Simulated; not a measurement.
System: NF3, charge 0, singlet. NF3 (SMILES N(F)(F)F).
B3LYP-D3(BJ)/def2-TZVP minimum from the program:
```xyz
4

N     -0.0011     0.0133     0.4825
F      0.0003     1.2327    -0.1591
F      1.0712    -0.6215    -0.1057
F     -1.0707    -0.6215    -0.1104
```

Property: enthalpy of formation at 298 K (by atomisation, with harmonic B3LYP-D3(BJ) thermal terms and the atoms' measured values of the G2/97 table; no spin-orbit terms), in kJ/mol. Radicals and triplets start from unrestricted determinants; spin-orbit coupling is neglected. CBS(X,Y): correlation extrapolated as X^-3, Hartree-Fock from the larger set (Q,5: extrapolated as (X+1)exp(-9√X)). A bracket is a step between two methods taken in the basis named. Functionals run without relativity, which enters their misses. 'core' is core correlation in cc-pwCVTZ, 'X2C' scalar relativity in cc-pVTZ-DK, both at CCSD(T).

Measured: -31.6 kcal/mol, -132.2 kJ/mol (G2/97 table in ASE (Curtiss et al.)); atomic spin-orbit terms, which the calculations lack, would raise the computed values.

**Question.** How far off this value is PBE/def2-TZVPD, in which direction, and which of these levels come nearer: B3LYP/def2-TZVPD, PBE0/def2-TZVPD, wB97M-V/def2-TZVPD, CCSD(T)/CBS(cc-pVQZ,cc-pV5Z) + core + X2C?

**Answer.** PBE gives -299.8 kJ/mol, 167.6 kJ/mol below it. Errors of the others: B3LYP/def2-TZVPD -10.2; PBE0/def2-TZVPD -16.2; wB97M-V/def2-TZVPD -25.1; CCSD(T)/CBS(cc-pVQZ,cc-pV5Z) + core + X2C -4.8 kJ/mol. Nearer than PBE: B3LYP/def2-TZVPD, PBE0/def2-TZVPD, wB97M-V/def2-TZVPD, CCSD(T)/CBS(cc-pVQZ,cc-pV5Z) + core + X2C, so all four. Every level lies below the measured value, and the atomic spin-orbit terms left out here would raise each of them.
